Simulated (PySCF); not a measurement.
# C5H10S: NMR shifts

Aim: predict the NMR shifts of C5H10S (`SC1CCCC1`).

The runs use PySCF 2.14.0, with density-fitted response routines of our own; the level of theory stands in each step. All values are computed, except where a source is named. Atoms count from 0, in the outputs and in this text.

**Measured values to compare with.**

Pretsch, Buehlmann, Badertscher, Structure Determination of Organic Compounds, 4th ed. (2009) reports, for a solution: 13C shift of C1 against TMS 38.3 ppm; 13C shift of C2, C5 against TMS 37.7 ppm; 13C shift of C3, C4 against TMS 24.6 ppm.

How close the calculation comes is told below.

### Step 1. Starting geometry

16 atoms, charge 0, multiplicity 1; geometry from: GFN2-xTB.

Bonds of the start (Å): S0–C1 1.83, C1–C2 1.52, C2–C3 1.53, C3–C4 1.54, C4–C5 1.53, C5–C1 1.52, S0–H6 1.33, C1–H7 1.09, C2–H8 1.09, C2–H9 1.09, C3–H10 1.09, C3–H11 1.09, C4–H12 1.09, C4–H13 1.09, C5–H14 1.09, C5–H15 1.09.

### Step 2. Nuclear shieldings: PBE0/pcSseg-1

Job settings and geometry (Å):

```
{"job": {"kind": "nmr", "xc": "PBE0", "basis": "pcSseg-1"}, "charge": 0, "multiplicity": 1}
S      2.269776     0.711023    -0.439317
C      1.082806    -0.464627     0.318547
C      0.130167     0.225448     1.287350
C     -1.003353     0.766522     0.406222
C     -0.987822    -0.081112    -0.882131
C      0.154439    -1.091663    -0.714474
H      1.353248     1.508519    -0.977749
H      1.729639    -1.194341     0.806651
H     -0.254842    -0.519210     1.986822
H      0.622008     1.009274     1.861468
H     -1.961572     0.698252     0.918692
H     -0.832984     1.818195     0.173110
H     -1.937348    -0.590509    -1.038167
H     -0.810215     0.550458    -1.753429
H      0.665074    -1.304726    -1.652456
H     -0.226620    -2.032560    -0.312549
```

Method: GIAO PBE0/pcSseg-1 NMR shielding, non-relativistic, gas phase.

The log of the run:

```text
coarse grid: 13256 points
cycle   1  E = -594.2443802067  dE =  6.290e-01  |g| = 3.467e-01  |ddm| = 3.488e+00
cycle   2  E = -594.2428378824  dE =  1.542e-03  |g| = 3.788e-01  |ddm| = 7.063e-01
cycle   3  E = -594.2793950342  dE = -3.656e-02  |g| = 4.901e-02  |ddm| = 3.619e-01
cycle   4  E = -594.2798896561  dE = -4.946e-04  |g| = 2.084e-02  |ddm| = 8.382e-02
cycle   5  E = -594.2799878794  dE = -9.822e-05  |g| = 5.509e-03  |ddm| = 2.687e-02
cycle   6  E = -594.2799941426  dE = -6.263e-06  |g| = 1.896e-03  |ddm| = 6.182e-03
final grid: 121512 points
cycle   7  E = -594.3201440488  dE = -4.316e-05  |g| = 8.990e-03  |ddm| = 3.228e-02
cycle   8  E = -594.3201300016  dE =  1.405e-05  |g| = 1.172e-02  |ddm| = 1.895e-02
cycle   9  E = -594.3201643315  dE = -3.433e-05  |g| = 7.746e-04  |ddm| = 1.132e-02
cycle  10  E = -594.3201644528  dE = -1.213e-07  |g| = 2.983e-04  |ddm| = 1.109e-03
cycle  11  E = -594.3201644745  dE = -2.172e-08  |g| = 5.121e-05  |ddm| = 2.999e-04
cycle  12  E = -594.3201644751  dE = -5.730e-10  |g| = 1.247e-05  |ddm| = 6.289e-05
converged SCF energy = -594.3201644751

GIAO shielding tensors (ppm)
atom      isotropic    diamagn.    paramagn.     s11        s22        s33       span
  0 S      544.826    1055.910    -511.084    297.195    569.380    767.902    470.707
  1 C      138.803     248.645    -109.842    124.636    144.950    146.822     22.186
  2 C      146.550     247.023    -100.472    119.741    145.932    173.978     54.237
  3 C      163.973     246.861     -82.888    131.218    175.017    185.683     54.465
  4 C      163.969     246.860     -82.891    131.240    174.964    185.702     54.463
  5 C      146.576     247.025    -100.448    119.788    146.016    173.924     54.136
  6 H       29.772      30.683      -0.911     22.238     30.853     36.225     13.987
  7 H       28.744      31.089      -2.345     23.987     26.604     35.641     11.655
  8 H       29.747      30.638      -0.891     24.549     27.395     37.297     12.748
  9 H       29.785      30.242      -0.457     25.430     27.863     36.062     10.632
 10 H       29.927      29.714       0.214     24.604     27.565     37.612     13.009
 11 H       29.782      30.377      -0.596     26.114     26.916     36.315     10.202
 12 H       29.927      29.715       0.212     24.606     27.564     37.612     13.006
 13 H       29.782      30.373      -0.591     26.114     26.913     36.318     10.205
 14 H       29.786      30.238      -0.452     25.430     27.860     36.068     10.638
 15 H       29.748      30.640      -0.892     24.548     27.397     37.300     12.751
```

It took 17 s on 1 thread, shared host.

Shifts follow as δ = σ(reference) − σ, with reference shieldings (ppm) from runs at the same level and on the same kind of geometry: 1H TMS 31.72, 13C TMS 186.9, 33S CS2 504. The references are single molecules in the gas phase. Atoms listed in one row are averaged.

```csv
atoms,environment,σ (ppm),δ (ppm),δ scaled to CDCl3,measured
C1,sp3 CH bonded to S,138.8,48.1,40.6,38.3
"C2, C5",sp3 CH2 in a ring,146.6,40.4,37.5,37.7
"C3, C4",sp3 CH2 in a ring,164.0,23.0,20.5,24.6
H7,hydrogen on an sp3 CH bonded to S,28.74,2.97,2.91,–
"H8, H15",hydrogen on an sp3 CH2 in a ring,29.75,1.97,1.96,–
H6,hydrogen on a thiol sulfur,29.77,1.95,–,–
"H11, H13",hydrogen on an sp3 CH2 in a ring,29.78,1.94,1.93,–
"H9, H14",hydrogen on an sp3 CH2 in a ring,29.79,1.93,1.93,–
"H10, H12",hydrogen on an sp3 CH2 in a ring,29.93,1.79,1.79,–
S0,thiol sulfur,545,-41,–,–
```

The scaled column applies a straight-line fit of computed shieldings to shifts measured in CDCl3, with any fitted terms for Cl, Br or S neighbours (root-mean-square error 0.16 ppm for H, 1.9 ppm for C).

Sources of the measured values: solution, not stated per compound (mostly CDCl3 or CCl4); Pretsch, Buehlmann, Badertscher, Structure Determination of Organic Compounds, 4th ed. (2009), against TMS.

Charges from the same density, by scheme (e):

```csv
atoms,Mulliken,IAO,Hirshfeld,ESP fit
S0,-0.10,-0.09,-0.07,-0.36
C1,-0.41,-0.18,-0.02,-0.03
"C2, C5",-0.15,-0.27,-0.08,-0.11
"C3, C4",-0.24,-0.27,-0.07,-0.05
```

Mayer bond orders: S0–C1 1.02, C1–C2 0.98, C2–C3 1.03, C3–C4 1.02, C4–C5 1.03, C5–C1 0.98.

Ring of atoms C1, C2, C3, C4, C5: NICS(0) -5.9, NICS(1) -4.6, NICS(1)zz -7.7 ppm (means of both faces).

### Step 3. Results

| quantity | value |
| --- | --- |
| 13C shifts against TMS (PBE0/pcSseg-1, means over atoms taken as alike) | 48.1, 40.4, 23.0 ppm |
| 1H shifts against TMS (PBE0/pcSseg-1, means over atoms taken as alike) | 2.97, 1.97, 1.95, 1.94, 1.93, 1.79 ppm |
| 33S shifts against CS2 (PBE0/pcSseg-1) | -41 ppm |
| measured, and computed on the same scale | C1 δ 38.3, 48.1; C2 δ 37.7, 40.4; C3 δ 24.6, 23.0 ppm |

At PBE0/pcSseg-1: The largest span, 471 ppm, is at S0, where the paramagnetic term is -511 ppm. Against the measured 13C shifts the unscaled results are off by 4.7 ppm on average (signed mean +3.6, 3 signals). Vibration, temperature and solvent are missing from the calculation, and it holds one conformer, so part of the miss against the measured shifts is not the functional's.
